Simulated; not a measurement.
According to PBEsol (plane waves, PAW), MgB2 in the hexagonal phase (P6/mmm; Mg on 1a, B on 2d) relaxes to a = 3.060 Å, c = 3.509 Å. Its formation energy from the elements is -13 kJ/mol of atoms, with no fitted shifts.

Electronic character: metallic (no gap).

An equation-of-state fit gives a bulk modulus of 146 GPa. The relaxed-ion elastic constants in GPa are C11 = 435, C12 = 62.8, C13 = 35.0, C33 = 267, C44 = 74.7. The elastic constants imply a Debye temperature near 1050 K. The highest mode at Γ lies at 690 cm^-1.

Measured, for comparison: ΔH_f (eV/atom) -0.32 [room temperature; 298 K; as given in Amanda Wang, Ryan Kingsbury, Matthew McDermott et al., Scientific Reports (2021), doi:10.1038/s41598-021-94550-5] against -0.13. The calculation is for a static lattice.

Symmetry was held in the PBEsol relaxation; of distortions, only those at the zone centre were tested. As this level gives no gap, shear constants depend on the k-mesh and smearing (Fermi–Dirac, 0.1 eV here). As this level gives no gap, phonon frequencies hold no LO–TO term and depend on the k-mesh and smearing (Fermi–Dirac, 0.1 eV here). On the denser mesh and wider smearing of the elastic run this cell carries a stress of 0.8 GPa. The references are the lowest solids computed at this level, not always the standard phases.

Potentials: the later of the program's two PAW sets.
